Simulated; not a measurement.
# SiCF+ (quintet): one geometry, many settings

What do other methods and options give for SiCF+ (quintet) at this geometry, and how long do they take?

Method: the settings change from run to run; program: unnamed code, Gaussian basis.

30 further runs of the same task are left out: 6 for a known fault of the program, 9 that didn't finish, 15 set aside as unsound or not needed.

## 1. The geometry

The geometry is a PBE0/def2-TZVP stationary point (not a proven minimum) of the parent state, kept for this charge and spin.

3 atoms, charge 1, spin multiplicity 5.

Atoms are counted from 1 here; the program's logs count them from 0.

Bond lengths: F1–C2 1.299 Å, C2–Si3 1.895 Å. Angles: F1–C2–Si3 122.9°.

## 2. BCCD(T) on UHF/STO-3G

Input file in.yaml:

```yaml
crystal:
  periodic: [false, false, false]
  atoms:
    - {symbol: F, position_ang: [0.000000, -0.229980, 1.548266]}
    - {symbol: C, position_ang: [0.000000, 0.558036, 0.515839]}
    - {symbol: Si, position_ang: [0.000000, -0.083073, -1.267920]}
basis:
  gaussian: {orbitals: STO-3G}
total_charge: 1
magnetization: {spin_polarized: true, initial_magnetization: 4}
correlation: {method: bccd_t, electrons: valence}
```

Command:

```
dft run in.yaml --threads 1 --pin off --events-out ev --progress --plain --max-ram 2393MiB
```

Log:

```text
Functional definition: HF
  name "HF"
  cite "Fock, Z. Phys. 61, 126 (1930) doi:10.1007/BF01340294"
  parent pbe
  exchange = exact_x
  correlation = 0
232 factors; integrals over basis functions are off by at most 2.4e-5 eV
mean field evaluation 1: about -11441.3754 eV, gradient 1.9e1 eV
mean field evaluation 2: about -11441.4970 eV, gradient 1.9e1 eV
mean field evaluation 4: about -11445.5707 eV, gradient 2.9e0 eV
mean field evaluation 8: about -11445.7656 eV, gradient 1.6e-1 eV
mean field evaluation 16: about -11441.3740 eV, gradient 1.9e1 eV
mean field evaluation 32: about -11445.1751 eV, gradient 3.8e-1 eV
mean field evaluation 64: about -11445.1211 eV, gradient 1.6e-3 eV
mean field evaluation 96: about -11442.1152 eV, gradient 3.7e0 eV
mean field evaluation 128: about -11442.2286 eV, gradient 1.4e-1 eV
mean field evaluation 160: about -11442.9439 eV, gradient 2.4e0 eV
mean field evaluation 192: about -11442.2296 eV, gradient 4.3e-4 eV
mean field evaluation 224: about -11436.2666 eV, gradient 1.1e1 eV
mean field evaluation 256: about -11442.5950 eV, gradient 2.1e0 eV
mean field -11445.76615735 eV, -420.6241480637 hartree, gradient 1.2e-6 eV, S^2 6.011025; 7 other end points of the search recorded, 0 dependent functions left out
determinant -11445.76615735 eV, -420.6241480637 hartree, with singles and doubles -11448.46793455 eV, -420.7234365446 hartree
determinant -11445.12112135 eV, -420.6004434280 hartree, with singles and doubles -11447.30268509 eV, -420.6806144165 hartree
determinant -11442.65921561 eV, -420.5099700608 hartree, with singles and doubles -11445.28986658 eV, -420.6066447007 hartree
7 core orbitals not correlated: weight in the atoms' cores, before any rotation towards them, 1.000 or more for the frozen orbitals, at most 0.000 for the correlated occupied ones
reference -11445.76615735 eV, -420.6241480637 hartree; 9, 5 occupied and 3, 7 virtual orbitals, 232 factors
second order -1.81517392 eV of doubles, -0.00000000 eV of singles
cycle   1  -2.68695913 eV  change    1.5e-2 eV  update   4.3e-2
cycle   2  -2.68140464 eV  change    5.6e-3 eV  update   1.7e-2
cycle   3  -2.66394419 eV  change    1.7e-2 eV  update   1.2e-2
cycle   4  -2.66086458 eV  change    3.1e-3 eV  update   8.6e-3
cycle   5  -2.65893274 eV  change    1.9e-3 eV  update   4.8e-3
cycle   6  -2.65902071 eV  change   -8.8e-5 eV  update   2.4e-3
cycle   7  -2.65842902 eV  change    5.9e-4 eV  update   1.1e-3
cycle   8  -2.65853608 eV  change   -1.1e-4 eV  update   4.5e-4
cycle   9  -2.65864834 eV  change   -1.1e-4 eV  update   2.1e-4
cycle  10  -2.65858672 eV  change    6.2e-5 eV  update   7.3e-5
cycle  11  -2.65856220 eV  change    2.5e-5 eV  update   3.9e-5
cycle  12  -2.65855159 eV  change    1.1e-5 eV  update   1.8e-5
cycle  13  -2.65855158 eV  change    9.5e-9 eV  update   8.8e-6
perturbative correction -0.23036445 eV, -0.0084657374 hartree
Total energy: -11448.65507338 eV, -420.7303137696 hartree
```

Wall time 0.78 s (1 thread of Arm Neoverse V1, shared host).

From the report: ⟨S²⟩ of the determinant 6.011 (pure quintet: 6.00); correlation -2.8889 eV; largest double amplitude 0.13.

## 3. CCSD(T)/def2-SVP

Input file in.yaml:

```yaml
crystal:
  periodic: [false, false, false]
  atoms:
    - {symbol: F, position_ang: [0.000000, -0.229980, 1.548266]}
    - {symbol: C, position_ang: [0.000000, 0.558036, 0.515839]}
    - {symbol: Si, position_ang: [0.000000, -0.083073, -1.267920]}
basis:
  gaussian: {orbitals: def2-SVP}
total_charge: 1
magnetization: {spin_polarized: false, initial_magnetization: 4}
hamiltonian: {xc: {name: B3LYP}}
correlation: {method: ccsd_t, electrons: valence, diis_vectors: 12}
```

Same command.

Log:

```text
Functional definition: B3LYP
  name "B3LYP"
  cite "Stephens, Devlin, Chabalowski & Frisch, J. Phys. Chem. 98, 11623 (1994) doi:10.1021/j100096a001"
  cite "Becke, Phys. Rev. A 38, 3098 (1988) doi:10.1103/PhysRevA.38.3098"
  cite "Lee, Yang & Parr, Phys. Rev. B 37, 785 (1988) doi:10.1103/PhysRevB.37.785"
  cite "Vosko, Wilk & Nusair, Can. J. Phys. 58, 1200 (1980) doi:10.1139/p80-159"
  parameter a0 = 0.2
  parameter ax = 0.72
  parameter ac = 0.81
  exchange = (1 - a0 - ax)*slater_x + ax*b88_x + a0*exact_x
  correlation = (1 - ac)*vwn_rpa_c + ac*lyp_c
441 factors; integrals over basis functions are off by at most 1.4e-3 eV
mean field evaluation 1: about -11594.8046 eV, gradient 7.1e1 eV
mean field evaluation 2: about -11594.8997 eV, gradient 7.1e1 eV
mean field evaluation 4: about -11605.6722 eV, gradient 3.7e1 eV
mean field evaluation 8: about -11609.5849 eV, gradient 6.1e-1 eV
mean field evaluation 16: about -11609.5984 eV, gradient 2.1e-3 eV
mean field evaluation 32: about -11479.3356 eV, gradient 1.1e2 eV
mean field evaluation 64: about -11609.5984 eV, gradient 2.4e-6 eV
mean field -11609.59837579 eV, -426.6448710417 hartree, gradient 2.4e-6 eV, S^2 6.000000; 2 other end points of the search recorded, 0 dependent functions left out
mean field evaluation 96: about -11578.3990 eV, gradient 3.2e0 eV
mean field evaluation 128: about -11578.5171 eV, gradient 4.0e0 eV
7 core orbitals not correlated: weight in the atoms' cores, before any rotation towards them, 1.000 or more for the frozen orbitals, at most 0.000 for the correlated occupied ones
reference -11577.93579612 eV, -425.4812927007 hartree; 9, 5 occupied and 30, 34 virtual orbitals, 441 factors
second order -9.21224983 eV of doubles, -0.53587062 eV of singles
cycle   1  -9.12191365 eV  change    6.1e-1 eV  update   1.2e-1
cycle   2  -9.50193905 eV  change   -3.8e-1 eV  update   5.7e-2
cycle   3  -9.57929767 eV  change   -7.7e-2 eV  update   1.4e-2
cycle   4  -9.58569434 eV  change   -6.4e-3 eV  update   5.2e-3
cycle   5  -9.58401249 eV  change    1.7e-3 eV  update   2.9e-3
cycle   6  -9.58372203 eV  change    2.9e-4 eV  update   1.3e-3
cycle   7  -9.58338421 eV  change    3.4e-4 eV  update   7.0e-4
cycle   8  -9.58329102 eV  change    9.3e-5 eV  update   3.7e-4
cycle   9  -9.58336204 eV  change   -7.1e-5 eV  update   1.7e-4
cycle  10  -9.58337492 eV  change   -1.3e-5 eV  update   7.6e-5
cycle  11  -9.58336295 eV  change    1.2e-5 eV  update   3.3e-5
cycle  12  -9.58336708 eV  change   -4.1e-6 eV  update   1.4e-5
perturbative correction -0.36822686 eV, -0.0135320875 hartree
Total energy: -11587.88739006 eV, -425.8470070327 hartree
```

Wall time 4.6 s (1 thread of Arm Neoverse V1, shared host).

From the report: correlation -9.9516 eV; T1 0.016; largest double amplitude 0.08. The orbitals are Kohn-Sham ones, so correlation energy and T1 don't compare with those on Hartree-Fock orbitals.

## 4. CCSDT(Q) on ROHF/6-31G

Edit in.yaml of step 3 so:

```diff
@@ -7,6 +7,5 @@
 basis:
-  gaussian: {orbitals: def2-SVP}
+  gaussian: {orbitals: 6-31G}
 total_charge: 1
 magnetization: {spin_polarized: false, initial_magnetization: 4}
-hamiltonian: {xc: {name: B3LYP}}
-correlation: {method: ccsd_t, electrons: valence, diis_vectors: 12}
+correlation: {method: ccsdt_q, electrons: valence}
```

Launched as before.

Log:

```text
Functional definition: HF
  name "HF"
  cite "Fock, Z. Phys. 61, 126 (1930) doi:10.1007/BF01340294"
  parent pbe
  exchange = exact_x
  correlation = 0
627 factors; integrals over basis functions are off by at most 7.9e-8 eV
mean field evaluation 1: about -11575.7809 eV, gradient 4.6e1 eV
mean field evaluation 2: about -11576.0543 eV, gradient 4.5e1 eV
mean field evaluation 4: about -11581.8456 eV, gradient 5.6e0 eV
mean field evaluation 8: about -11582.1059 eV, gradient 7.9e-1 eV
mean field evaluation 16: about -11582.1106 eV, gradient 4.8e-6 eV
mean field evaluation 32: about -11582.0208 eV, gradient 1.3e0 eV
mean field evaluation 64: about -11581.6586 eV, gradient 1.2e0 eV
mean field evaluation 96: about -11576.4976 eV, gradient 4.0e-1 eV
mean field evaluation 128: about -11578.3293 eV, gradient 2.8e0 eV
mean field evaluation 160: about -11581.2445 eV, gradient 3.4e-3 eV
mean field evaluation 192: about -11576.5033 eV, gradient 1.8e-3 eV
mean field evaluation 224: about -11576.4998 eV, gradient 2.0e0 eV
mean field evaluation 256: about -11578.2951 eV, gradient 1.7e-2 eV
mean field evaluation 288: about -11577.0408 eV, gradient 3.2e0 eV
mean field evaluation 320: about -11582.1105 eV, gradient 3.4e-2 eV
mean field evaluation 352: about -11571.1533 eV, gradient 3.4e-3 eV
mean field evaluation 384: about -11574.6300 eV, gradient 5.0e-4 eV
mean field evaluation 416: about -11578.2937 eV, gradient 1.4e0 eV
mean field evaluation 448: about -11573.8365 eV, gradient 3.6e0 eV
mean field -11582.11055869 eV, -425.6347123955 hartree, gradient 4.8e-6 eV, S^2 6.000000; 6 other end points of the search recorded, 0 dependent functions left out
mean field evaluation 480: about -11582.1209 eV, gradient 9.9e-1 eV
mean field evaluation 512: about -11582.1947 eV, gradient 2.6e-1 eV
determinant -11582.11055869 eV, -425.6347123955 hartree, with singles and doubles -11588.06858217 eV, -425.8536657199 hartree
determinant -11581.24447181 eV, -425.6028842897 hartree, with singles and doubles -11586.84120408 eV, -425.8085604068 hartree
7 core orbitals not correlated: weight in the atoms' cores, before any rotation towards them, 1.000 or more for the frozen orbitals, at most 0.000 for the correlated occupied ones
reference -11582.11055869 eV, -425.6347123955 hartree; 9, 5 occupied and 15, 19 virtual orbitals, 627 factors
second order -5.45145610 eV of doubles, -0.05065826 eV of singles
cycle   1  -5.52839249 eV  change   -2.5e-2 eV  update   1.1e-1
cycle   2  -5.86998142 eV  change   -3.4e-1 eV  update   6.0e-2
cycle   3  -6.14307917 eV  change   -2.7e-1 eV  update   4.3e-2
cycle   4  -6.16695842 eV  change   -2.4e-2 eV  update   1.8e-2
cycle   5  -6.15778376 eV  change    9.2e-3 eV  update   1.2e-2
cycle   6  -6.16292202 eV  change   -5.1e-3 eV  update   5.7e-3
cycle   7  -6.16703260 eV  change   -4.1e-3 eV  update   3.5e-3
cycle   8  -6.16799834 eV  change   -9.7e-4 eV  update   2.0e-3
cycle   9  -6.16685608 eV  change    1.1e-3 eV  update   8.8e-4
cycle  10  -6.16710465 eV  change   -2.5e-4 eV  update   5.1e-4
cycle  11  -6.16684794 eV  change    2.6e-4 eV  update   2.9e-4
cycle  12  -6.16676881 eV  change    7.9e-5 eV  update   1.4e-4
cycle  13  -6.16682384 eV  change   -5.5e-5 eV  update   6.1e-5
cycle  14  -6.16685134 eV  change   -2.7e-5 eV  update   4.0e-5
cycle  15  -6.16683209 eV  change    1.9e-5 eV  update   2.5e-5
cycle  16  -6.16681827 eV  change    1.4e-5 eV  update   1.2e-5
cycle  17  -6.16681399 eV  change    4.3e-6 eV  update   7.4e-6
cycle  18  -6.16680933 eV  change    4.7e-6 eV  update   4.2e-6
cycle  19  -6.16680673 eV  change    2.6e-6 eV  update   2.3e-6
cycle  20  -6.16680806 eV  change   -1.3e-6 eV  update   1.3e-6
cycle  21  -6.16680887 eV  change   -8.1e-7 eV  update   8.6e-7
perturbative correction -0.01156405 eV, -0.0004249710 hartree
Total energy: -11588.28893161 eV, -425.8617634125 hartree
```

It took 11 s on 1 thread of Arm Neoverse V1, shared host.

From the report: correlation -6.1784 eV; T1 0.040; largest double amplitude 0.10.

## 5. NEVPT2(4,5)/cc-pVDZ

Edit in.yaml of step 4 so:

```diff
@@ -7,5 +7,7 @@
 basis:
-  gaussian: {orbitals: 6-31G}
+  gaussian: {orbitals: cc-pVDZ}
 total_charge: 1
 magnetization: {spin_polarized: false, initial_magnetization: 4}
-correlation: {method: ccsdt_q, electrons: valence}
+correlation: {method: sc_nevpt2, electrons: outside_noble_gas, active_space: {window: {electrons: 4, orbitals: 5}, states: [{multiplicity: 5, weights: [1, 0.5, 0.5]}]}}
+scf: {lower_state_search: full}
+output: {forces: true}
```

The command is unchanged.

Log:

```text
Functional definition: HF
  name "HF"
  cite "Fock, Z. Phys. 61, 126 (1930) doi:10.1007/BF01340294"
  parent pbe
  exchange = exact_x
  correlation = 0
838 factors; integrals over basis functions are off by at most 2.0e-7 eV
mean field evaluation 1: about -11577.6718 eV, gradient 4.7e1 eV
mean field evaluation 2: about -11577.6779 eV, gradient 4.7e1 eV
mean field evaluation 4: about -11584.0916 eV, gradient 7.2e0 eV
mean field evaluation 8: about -11584.4723 eV, gradient 5.3e-1 eV
mean field evaluation 16: about -11584.3745 eV, gradient 1.6e0 eV
mean field evaluation 32: about -11583.5483 eV, gradient 3.3e-1 eV
mean field evaluation 64: about -11505.0914 eV, gradient 1.5e2 eV
mean field evaluation 96: about -11513.2881 eV, gradient 1.6e2 eV
mean field evaluation 128: about -11582.5407 eV, gradient 2.8e1 eV
mean field evaluation 160: about -11584.4203 eV, gradient 8.0e-1 eV
mean field evaluation 192: about -11584.2507 eV, gradient 3.4e0 eV
mean field -11584.47547537 eV, -425.7216214803 hartree, gradient 3.3e-6 eV, S^2 6.000000; 12 other end points of the search recorded, 0 dependent functions left out
reference -11584.47547537 eV, -425.7216214803 hartree; 16, 12 occupied and 30, 34 virtual orbitals, 838 factors
state -11584.42844687 eV, -425.7198932150 hartree
state -11583.15438877 eV, -425.6730724431 hartree
state -11580.48754839 eV, -425.5750678668 hartree
state -11584.42844687 eV, -425.7198932150 hartree; corrected -11593.05231979 eV, -426.0368146993 hartree
state -11583.15438877 eV, -425.6730724431 hartree; corrected -11591.73529854 eV, -425.9884150610 hartree
state -11580.48754839 eV, -425.5750678668 hartree; corrected -11589.64073753 eV, -425.9114413635 hartree
the calculation of the forces begins
WARN: the results are in doubt because close orbitals or states may skew the forces
Total energy: -11591.87016891 eV, -425.9933714558 hartree
Atom 0 at     0.000000    -0.229980     1.548266 Å, force     0.000000     1.271957    -1.045819 eV/Å
Atom 1 at     0.000000     0.558036     0.515839 Å, force    -0.000000    -1.334045     1.635939 eV/Å
Atom 2 at     0.000000    -0.083073    -1.267920 Å, force     0.000000     0.062088    -0.590120 eV/Å
Dipole moment:     0.093327     0.018535    -0.790983 e Å
In doubt: close orbitals or states may skew the forces
```

Wall time 6 s (1 thread of Arm Neoverse V1, shared host).

From the report: 5 determinants; active occupations (of the averaged states) 1.00, 1.00, 0.75, 0.75, 0.50. The program marks this result as in doubt; its last lines say why.

[end of part 1 of 2]
